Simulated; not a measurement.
**PH− (quartet): one geometry, many settings**

Aim: run PH− (quartet) at one geometry under a spread of methods and options, and see what each costs and gives.

Program: an electronic-structure code, Gaussian basis. Level of theory: the settings change from run to run. These are calculated values, not measurements.

13 further runs of the same task are left out: 3 that didn't finish, 10 set aside as unsound or not needed. Runs told in other sessions of the task aren't counted.

### 1 What is computed

The geometry is a PBE0/def2-TZVPD stationary point (not a proven minimum) of the parent state, kept for this charge and spin.

2 atoms, charge -1, spin multiplicity 4.

Atoms are counted from 1 here; the program's logs count them from 0.

Bond lengths: P1–H2 1.443 Å.

### 2 BCCD(T)/def2-TZVP

in.yaml

```yaml
crystal:
  periodic: [false, false, false]
  atoms:
    - {symbol: P, position_ang: [0.000000, 0.000000, 0.000000]}
    - {symbol: H, position_ang: [0.000000, 0.000000, 1.442600]}
basis:
  gaussian: {orbitals: def2-TZVP}
total_charge: -1
magnetization: {spin_polarized: true, initial_magnetization: 3}
hamiltonian: {xc: {name: B3LYP}}
correlation: {method: bccd_t, electrons: all}
scf: {omitted_lower_state_checks: [cluster_reference]}
output: {forces: true}
```

The run is started by

```bash
$ dft run in.yaml --threads 1 --pin off --events-out ev --progress --plain --max-ram 2393MiB
```

What it wrote, cut to the lines that bear on the results:

```text
Functional definition: B3LYP
  name "B3LYP"
  cite "Stephens, Devlin, Chabalowski & Frisch, J. Phys. Chem. 98, 11623 (1994) doi:10.1021/j100096a001"
  cite "Becke, Phys. Rev. A 38, 3098 (1988) doi:10.1103/PhysRevA.38.3098"
  cite "Lee, Yang & Parr, Phys. Rev. B 37, 785 (1988) doi:10.1103/PhysRevB.37.785"
  cite "Vosko, Wilk & Nusair, Can. J. Phys. 58, 1200 (1980) doi:10.1139/p80-159"
[...]
260 factors; integrals over basis functions are off by at most 1.2e-3 eV
[...]
a density is far from that of the atoms, so the factors are made again for it
270 factors; integrals over basis functions are off by at most 1.2e-3 eV
[...]
mean field -9300.94025410 eV, -341.8032499344 hartree, gradient 3.8e-6 eV, S^2 3.752367; 1 other end points of the search recorded, 0 dependent functions left out
reference -9283.24617684 eV, -341.1530045885 hartree; 10, 7 occupied and 33, 36 virtual orbitals, 270 factors
second order -6.11966807 eV of doubles, -0.21140680 eV of singles
cycle   1  -6.66797816 eV  change   -3.4e-1 eV  update   4.9e-2
[...]
cycle  11  -6.81360875 eV  change    1.1e-6 eV  update   8.0e-7
perturbative correction -0.17551486 eV, -0.0064500520 hartree
[...]
Total energy: -9290.23530045 eV, -341.4098501437 hartree
Atom 0 at     0.000000     0.000000     0.000000 Å, force    -0.000000    -0.000000    -4.180296 eV/Å
Atom 1 at     0.000000     0.000000     1.442600 Å, force    -0.000000    -0.000000     4.180296 eV/Å
Dipole moment:     0.000000     0.000000    -0.229893 e Å
Checks for a lower state left out: cluster_reference
```

Run time: 14 s. Hardware: 1 thread of Arm Neoverse N1, shared host.

From the report: ⟨S²⟩ of the determinant 3.752 (pure quartet: 3.75); correlation -6.9891 eV; largest double amplitude 0.05.

### 3 CASSCF(3,9)/def2-SVPD

in.yaml

```yaml
crystal:
  periodic: [false, false, false]
  atoms:
    - {symbol: P, position_ang: [0.000000, 0.000000, 0.000000]}
    - {symbol: H, position_ang: [0.000000, 0.000000, 1.442600]}
basis:
  gaussian: {orbitals: def2-SVPD}
total_charge: -1
magnetization: {spin_polarized: false, initial_magnetization: 3}
correlation: {active_space: {window: {electrons: 3, orbitals: 9}}}
output: {forces: true}
```

Same command.

What it wrote, cut to the lines that bear on the results:

```text
Functional definition: HF
  name "HF"
  cite "Fock, Z. Phys. 61, 126 (1930) doi:10.1007/BF01340294"
  parent pbe
[...]
296 factors; integrals over basis functions are off by at most 1.2e-3 eV
[...]
a density is far from that of the atoms, so the factors are made again for it
304 factors; integrals over basis functions are off by at most 1.2e-3 eV
[...]
mean field -9280.71469704 eV, -341.0599744217 hartree, gradient 3.1e-6 eV, S^2 3.750000; 3 other end points of the search recorded, 0 dependent functions left out
reference -9280.71469704 eV, -341.0599744217 hartree; 10, 7 occupied and 22, 25 virtual orbitals, 304 factors
state -9281.02663011 eV, -341.0714377507 hartree
[...]
Total energy: -9281.02663011 eV, -341.0714377507 hartree
Atom 0 at     0.000000     0.000000     0.000000 Å, force    -0.000000     0.000000    -1.796873 eV/Å
Atom 1 at     0.000000     0.000000     1.442600 Å, force     0.000000    -0.000000     1.796873 eV/Å
Dipole moment:    -0.000000     0.000000     0.061703 e Å
```

It took 2.6 s on 1 thread of Arm Neoverse N1, shared host.

From the report: 84 determinants; active occupations 0.99, 0.99, 0.99, 0.01, 0.01, 0.00, 0.00, 0.00, 0.00.

### 4 MRCISD+Q(relaxed)(3,4)/cc-pVDZ

in.yaml

```yaml
crystal:
  periodic: [false, false, false]
  atoms:
    - {symbol: P, position_ang: [0.000000, 0.000000, 0.000000]}
    - {symbol: H, position_ang: [0.000000, 0.000000, 1.442600]}
basis:
  gaussian: {orbitals: cc-pVDZ}
total_charge: -1
magnetization: {spin_polarized: false, initial_magnetization: 3}
hamiltonian: {pseudopotentials: {relativity: scalar}}
correlation: {method: fic_mrcisd_q_relaxed, electrons: valence, active_space: {window: {electrons: 3, orbitals: 4}, states: [{multiplicity: 4, weights: [0.5, 0.5]}]}}
```

The command is unchanged.

What it wrote, cut to the lines that bear on the results:

```text
Functional definition: HF
  name "HF"
  cite "Fock, Z. Phys. 61, 126 (1930) doi:10.1007/BF01340294"
  parent pbe
[...]
399 factors; integrals over basis functions are off by at most 1.7e-7 eV
[...]
a density is far from that of the atoms, so the factors are made again for it
402 factors; integrals over basis functions are off by at most 1.5e-7 eV
[...]
mean field -9302.48635421 eV, -341.8600680653 hartree, gradient 2.3e-6 eV, S^2 3.750000; 1 other end points of the search recorded, 0 dependent functions left out
reference -9302.48635421 eV, -341.8600680653 hartree; 10, 7 occupied and 13, 16 virtual orbitals, 402 factors
state -9302.45634728 eV, -341.8589653313 hartree
state -9295.28523868 eV, -341.5954319508 hartree
contracted CI cycle   1: correlation 0.00000000 eV, 0.0000000000 hartree, residual 1.26e1 eV
[...]
contracted CI cycle   4: correlation -3.11333734 eV, -0.1144130370 hartree, residual 2.69e-1 eV
contracted CI cycle   5: correlation -3.11556901 eV, -0.1144950492 hartree, residual 1.25e-1 eV
contracted CI cycle   6: correlation -3.11599749 eV, -0.1145107958 hartree, residual 4.51e-2 eV
contracted CI cycle   7: correlation -3.11599220 eV, -0.1145106013 hartree, residual 2.31e-2 eV
contracted CI cycle   8: correlation -3.11599831 eV, -0.1145108258 hartree, residual 3.78e-2 eV
contracted CI cycle   9: correlation -3.11601389 eV, -0.1145113982 hartree, residual 5.30e-3 eV
contracted CI cycle  10: correlation -3.11601479 eV, -0.1145114316 hartree, residual 2.22e-3 eV
contracted CI cycle  11: correlation -3.11601498 eV, -0.1145114382 hartree, residual 8.95e-4 eV
contracted CI cycle  12: correlation -3.11601500 eV, -0.1145114392 hartree, residual 2.66e-4 eV
state -9295.28523868 eV, -341.5954319508 hartree; corrected -9298.67892252 eV, -341.7201475315 hartree
Total energy: -9302.20553437 eV, -341.8497481266 hartree
Relativity: scalar
```

Run time: 1.1 s. Hardware: 1 thread of Arm Neoverse N1, shared host.

From the report: 2 determinants; active occupations (of the averaged states) 1.00, 1.00, 0.50, 0.50.

### 5 CCSDT(Q) on UHF/def2-SVP

in.yaml

```yaml
crystal:
  periodic: [false, false, false]
  atoms:
    - {symbol: P, position_ang: [0.000000, 0.000000, 0.000000]}
    - {symbol: H, position_ang: [0.000000, 0.000000, 1.442600]}
basis:
  gaussian: {orbitals: def2-SVP, point_charges: [{charge: 0.50, position_ang: [3.067, 0.544, -0.272]}]}
total_charge: -1
magnetization: {spin_polarized: true, initial_magnetization: 3}
correlation: {method: ccsdt_q, electrons: outside_noble_gas}
```

The command is unchanged.

What it wrote, cut to the lines that bear on the results:

```text
Functional definition: HF
  name "HF"
  cite "Fock, Z. Phys. 61, 126 (1930) doi:10.1007/BF01340294"
  parent pbe
[...]
330 factors; integrals over basis functions are off by at most 1.0e-7 eV
[...]
mean field -9281.63036768 eV, -341.0936246973 hartree, gradient 3.8e-6 eV, S^2 3.758962; 2 other end points of the search recorded, 0 dependent functions left out
determinant -9281.63036768 eV, -341.0936246973 hartree, with singles and doubles -9284.53764044 eV, -341.2004650005 hartree
determinant -9278.92758655 eV, -340.9942993226 hartree, with singles and doubles -9281.76203089 eV, -341.0984632308 hartree
determinant -9278.66048672 eV, -340.9844835850 hartree, with singles and doubles -9281.50794743 eV, -341.0891258358 hartree
5 core orbitals not correlated: weight in the atoms' cores, before any rotation towards them, 1.000 or more for the frozen orbitals, at most 0.000 for the correlated occupied ones
reference -9281.63036768 eV, -341.0936246973 hartree; 5, 2 occupied and 13, 16 virtual orbitals, 330 factors
second order -2.34645561 eV of doubles, -0.00000000 eV of singles
cycle   1  -2.76332050 eV  change   -4.2e-1 eV  update   5.0e-2
[...]
cycle  14  -2.96458673 eV  change   -6.8e-8 eV  update   1.8e-7
perturbative correction -0.00188309 eV, -0.0000692023 hartree
Total energy: -9284.59683750 eV, -341.2026404524 hartree
```

Wall time 1.3 s (1 thread of Arm Neoverse N1, shared host).

From the report: ⟨S²⟩ of the determinant 3.759 (pure quartet: 3.75); correlation -2.9665 eV; T1 0.013; largest double amplitude 0.04.

### 6 MRCISD+Q(relaxed)(3,9)/6-31G*

in.yaml

```yaml
crystal:
  periodic: [false, false, false]
  atoms:
    - {symbol: P, position_ang: [0.000000, 0.000000, 0.000000]}
    - {symbol: H, position_ang: [0.000000, 0.000000, 1.442600]}
basis:
  gaussian: {orbitals: "6-31G*"}
total_charge: -1
magnetization: {spin_polarized: false, initial_magnetization: 3}
correlation: {method: fic_mrcisd_q_relaxed, electrons: outside_noble_gas, active_space: {window: {electrons: 3, orbitals: 9}}}
scf: {lower_state_search: light}
```

Same command.

What it wrote, cut to the lines that bear on the results:

```text
Functional definition: HF
  name "HF"
  cite "Fock, Z. Phys. 61, 126 (1930) doi:10.1007/BF01340294"
  parent pbe
[...]
197 factors; integrals over basis functions are off by at most 1.0e-3 eV
[...]
a density is far from that of the atoms, so the factors are made again for it
216 factors; integrals over basis functions are off by at most 6.0e-5 eV
[...]
mean field -9281.79207761 eV, -341.0995674274 hartree, gradient 3.6e-6 eV, S^2 3.750000; 1 other end points of the search recorded, 0 dependent functions left out
reference -9281.79207761 eV, -341.0995674274 hartree; 10, 7 occupied and 11, 14 virtual orbitals, 216 factors
state -9281.97039944 eV, -341.1061206337 hartree
contracted CI cycle   1: correlation 0.00000000 eV, 0.0000000000 hartree, residual 1.07e1 eV
contracted CI cycle   2: correlation -2.16112844 eV, -0.0794200052 hartree, residual 2.11e0 eV
contracted CI cycle   3: correlation -2.24747814 eV, -0.0825932981 hartree, residual 5.46e-1 eV
contracted CI cycle   4: correlation -2.25326213 eV, -0.0828058558 hartree, residual 1.74e-1 eV
contracted CI cycle   5: correlation -2.25387536 eV, -0.0828283919 hartree, residual 5.57e-2 eV
contracted CI cycle   6: correlation -2.25395052 eV, -0.0828311540 hartree, residual 2.05e-2 eV
contracted CI cycle   7: correlation -2.25396154 eV, -0.0828315588 hartree, residual 8.59e-3 eV
contracted CI cycle   8: correlation -2.25396374 eV, -0.0828316396 hartree, residual 3.93e-3 eV
contracted CI cycle   9: correlation -2.25396421 eV, -0.0828316568 hartree, residual 1.71e-3 eV
contracted CI cycle  10: correlation -2.25396428 eV, -0.0828316595 hartree, residual 6.31e-4 eV
state -9281.97039944 eV, -341.1061206337 hartree; corrected -9284.33836149 eV, -341.1931416341 hartree
Total energy: -9284.33836149 eV, -341.1931416341 hartree
```

Run time: 6 s. Hardware: 1 thread of Arm Neoverse N1, shared host; peak memory 0.3 GiB.

From the report: 44 determinants; active occupations 1.00, 1.00, 1.00, 0.00, 0.00, 0.00, 0.00, 0.00, 0.00.

### 7 NEVPT4(SD)(3,4)/def2-SVP

in.yaml

```yaml
crystal:
  periodic: [false, false, false]
  atoms:
    - {symbol: P, position_ang: [0.000000, 0.000000, 0.000000]}
    - {symbol: H, position_ang: [0.000000, 0.000000, 1.442600]}
basis:
  gaussian: {orbitals: def2-SVP}
total_charge: -1
magnetization: {spin_polarized: false, initial_magnetization: 3}
correlation: {method: fic_nevpt4_sd, electrons: outside_noble_gas, active_space: {window: {electrons: 3, orbitals: 4}}}
scf: {lower_state_search: full}
```

The command is unchanged.

What it wrote, cut to the lines that bear on the results:

```text
Functional definition: HF
  name "HF"
  cite "Fock, Z. Phys. 61, 126 (1930) doi:10.1007/BF01340294"
  parent pbe
[...]
211 factors; integrals over basis functions are off by at most 1.4e-3 eV
[...]
a density is far from that of the atoms, so the factors are made again for it
220 factors; integrals over basis functions are off by at most 1.4e-3 eV
[...]
mean field -9279.42424687 eV, -341.0125512527 hartree, gradient 1.4e-6 eV, S^2 3.750000; 6 other end points of the search recorded, 0 dependent functions left out
reference -9279.42424687 eV, -341.0125512527 hartree; 10, 7 occupied and 13, 16 virtual orbitals, 220 factors
state -9279.42424687 eV, -341.0125512527 hartree
state -9279.42424687 eV, -341.0125512527 hartree; corrected -9282.47838080 eV, -341.1247886047 hartree
WARN: 1 active orbitals are nearly empty or full. The corrections depend on them more than the energy does, and are more stable in an active space without them
Total energy: -9282.47838080 eV, -341.1247886047 hartree
```

Wall time 0.84 s (1 thread of Arm Neoverse N1, shared host).

From the report: 2 determinants; active occupations 1.00, 1.00, 1.00, 0.00. The report marks this result as in doubt.

### 8 CCSDT/6-31G*

in.yaml

```yaml
crystal:
  periodic: [false, false, false]
  atoms:
    - {symbol: P, position_ang: [0.000000, 0.000000, 0.000000]}
    - {symbol: H, position_ang: [0.000000, 0.000000, 1.442600]}
basis:
  gaussian: {orbitals: "6-31G*"}
total_charge: -1
magnetization: {spin_polarized: true, initial_magnetization: 3}
hamiltonian: {xc: {name: B3LYP}}
correlation: {method: ccsdt, electrons: all}
```

Same command.

What it wrote, cut to the lines that bear on the results:

```text
Functional definition: B3LYP
  name "B3LYP"
  cite "Stephens, Devlin, Chabalowski & Frisch, J. Phys. Chem. 98, 11623 (1994) doi:10.1021/j100096a001"
  cite "Becke, Phys. Rev. A 38, 3098 (1988) doi:10.1103/PhysRevA.38.3098"
  cite "Lee, Yang & Parr, Phys. Rev. B 37, 785 (1988) doi:10.1103/PhysRevB.37.785"
  cite "Vosko, Wilk & Nusair, Can. J. Phys. 58, 1200 (1980) doi:10.1139/p80-159"
[...]
318 factors; integrals over basis functions are off by at most 2.5e-8 eV
[...]
mean field -9299.13237485 eV, -341.7368115974 hartree, gradient 6.0e-6 eV, S^2 3.751037; 0 other end points of the search recorded, 0 dependent functions left out
reference -9281.71299545 eV, -341.0966612118 hartree; 10, 7 occupied and 11, 14 virtual orbitals, 318 factors
second order -2.27591002 eV of doubles, -0.12532548 eV of singles
cycle   1  -2.71149099 eV  change   -3.1e-1 eV  update   4.3e-2
[...]
cycle  11  -2.87551290 eV  change    5.8e-8 eV  update   1.1e-6
Total energy: -9284.58850835 eV, -341.2023343618 hartree
```

Wall time 3.6 s (1 thread of Arm Neoverse N1, shared host).

From the report: ⟨S²⟩ of the determinant 3.751 (pure quartet: 3.75); correlation -2.8755 eV; T1 0.006; largest double amplitude 0.04. The orbitals are Kohn-Sham ones, so correlation energy and T1 don't compare with those on Hartree-Fock orbitals.

### 9 BCCD(T)/x2c-TZVPPall

in.yaml

```yaml
crystal:
  periodic: [false, false, false]
  atoms:
    - {symbol: P, position_ang: [0.000000, 0.000000, 0.000000]}
    - {symbol: H, position_ang: [0.000000, 0.000000, 1.442600]}
basis:
  gaussian: {orbitals: x2c-TZVPPall}
total_charge: -1
magnetization: {spin_polarized: true, initial_magnetization: 3}
hamiltonian: {xc: {name: PBE}}
correlation: {method: bccd_t, electrons: valence}
scf: {lower_state_search: off}
output: {forces: true}
```

Same command.

What it wrote, cut to the lines that bear on the results:

```text
Functional definition: PBE
  name "PBE"
  cite "Perdew, Burke & Ernzerhof, Phys. Rev. Lett. 77, 3865 (1996) doi:10.1103/PhysRevLett.77.3865"
  parent pbe
[...]
323 factors; integrals over basis functions are off by at most 9.9e-4 eV
[...]
a density is far from that of the atoms, so the factors are made again for it
337 factors; integrals over basis functions are off by at most 9.9e-4 eV
[...]
mean field -9318.45860014 eV, -342.4470372770 hartree, gradient 5.6e-6 eV, S^2 3.752654; 1 other end points of the search recorded, 0 dependent functions left out
5 core orbitals not correlated: weight in the atoms' cores, before any rotation towards them, 1.000 or more for the frozen orbitals, at most 0.000 for the correlated occupied ones
reference -9305.38117887 eV, -341.9664509098 hartree; 5, 2 occupied and 46, 49 virtual orbitals, 337 factors
second order -3.45730941 eV of doubles, -0.11691905 eV of singles
cycle   1  -3.97617166 eV  change   -4.0e-1 eV  update   5.1e-2
[...]
cycle  11  -4.11748637 eV  change    3.3e-7 eV  update   7.8e-7
perturbative correction -0.15420075 eV, -0.0056667732 hartree
[...]
Total energy: -9309.65286600 eV, -342.1234325162 hartree
Relativity: scalar
Atom 0 at     0.000000     0.000000     0.000000 Å, force     0.000000     0.000000    -4.126791 eV/Å
Atom 1 at     0.000000     0.000000     1.442600 Å, force    -0.000000    -0.000000     4.126791 eV/Å
Dipole moment:    -0.000000    -0.000000    -0.420635 e Å
Checks for a lower state left out: starts, cluster_reference, orbital_swaps, neighbouring_geometries, increment
```

Run time: 9 s. Hardware: 1 thread of Arm Neoverse N1, shared host.

From the report: ⟨S²⟩ of the determinant 3.753 (pure quartet: 3.75); correlation -4.2717 eV; largest double amplitude 0.05.

### 10 HF (ROHF)/pcseg-2

in.yaml

```yaml
crystal:
  periodic: [false, false, false]
  atoms:
    - {symbol: P, position_ang: [0.000000, 0.000000, 0.000000]}
    - {symbol: H, position_ang: [0.000000, 0.000000, 1.442600]}
basis:
  gaussian: {orbitals: pcseg-2}
total_charge: -1
magnetization: {spin_polarized: false, initial_magnetization: 3}
hamiltonian: {xc: hf}
accuracy: high
output: {forces: true, orbitals: {seedname: orbitals}}
```

The command is unchanged.

What it wrote:

```text
Functional definition: HF
  name "HF"
  cite "Fock, Z. Phys. 61, 126 (1930) doi:10.1007/BF01340294"
  parent pbe
  exchange = exact_x
  correlation = 0
637 factors; integrals over basis functions are off by at most 3.8e-9 eV
mean field evaluation 1: about -9282.2419 eV, gradient 1.5e1 eV
mean field evaluation 2: about -9282.4268 eV, gradient 1.5e1 eV
mean field evaluation 4: about -9283.9247 eV, gradient 9.8e-1 eV
mean field evaluation 8: about -9283.9449 eV, gradient 3.7e-4 eV
mean field evaluation 16: about -9283.9449 eV, gradient 1.3e-8 eV
mean field -9283.94489875 eV, -341.1786821453 hartree, gradient 6.5e-8 eV, S^2 3.750000; 0 other end points of the search recorded, 0 dependent functions left out
the calculation of the forces begins
reference -9283.94489875 eV, -341.1786821453 hartree; 10, 7 occupied and 38, 41 virtual orbitals, 637 factors
Total energy: -9283.94489875 eV, -341.1786821453 hartree
Atom 0 at     0.000000     0.000000     0.000000 Å, force     0.000000     0.000000    -2.380988 eV/Å
Atom 1 at     0.000000     0.000000     1.442600 Å, force    -0.000000    -0.000000     2.380988 eV/Å
Dipole moment:    -0.000000     0.000000    -0.642249 e Å
```

Run time: 0.81 s. Hardware: 1 thread of Arm Neoverse N1, shared host.

### 11 All runs side by side

 † marks a result that the program doubts.

```
                                                                  level         correlated  functions  energy (eV)    time
                                  BCCD(T)/def2-TZVP (on B3LYP orbitals)                all         43   -9290.2353    14 s
                                                  CASSCF(3,9)/def2-SVPD                            32   -9281.0266   2.6 s
MRCISD+Q(relaxed)(3,4)/cc-pVDZ (mean of several states, relativity set)            valence         23   -9302.2055   1.1 s
                       CCSDT(Q) on UHF/def2-SVP (beside a point charge)  outside noble gas         23   -9284.5968   1.3 s
                                          MRCISD+Q(relaxed)(3,9)/6-31G*  outside noble gas         21   -9284.3384     6 s
                                             NEVPT4(SD)(3,4)/def2-SVP †  outside noble gas         23   -9282.4784  0.84 s
                                       CCSDT/6-31G* (on B3LYP orbitals)                all         21   -9284.5885   3.6 s
                                 BCCD(T)/x2c-TZVPPall (on PBE orbitals)            valence         56   -9309.6529     9 s
                                                      HF (ROHF)/pcseg-2                            48   -9283.9449  0.81 s
```

### 12 What came out

```
quantity                                        value
    runs                                            9
quickest                    HF (ROHF)/pcseg-2, 0.81 s
 slowest  BCCD(T)/def2-TZVP (on B3LYP orbitals), 14 s
```

**Reading.** Total energies in different bases, with other cores or another treatment of relativity can't be set against each other. BCCD(T)/def2-TZVP (on B3LYP orbitals) took 17 times as long as HF (ROHF)/pcseg-2; the jobs differ in more than the method.

The anion's highest level is positive in at least one run, so there the basis alone may hold the extra electron.
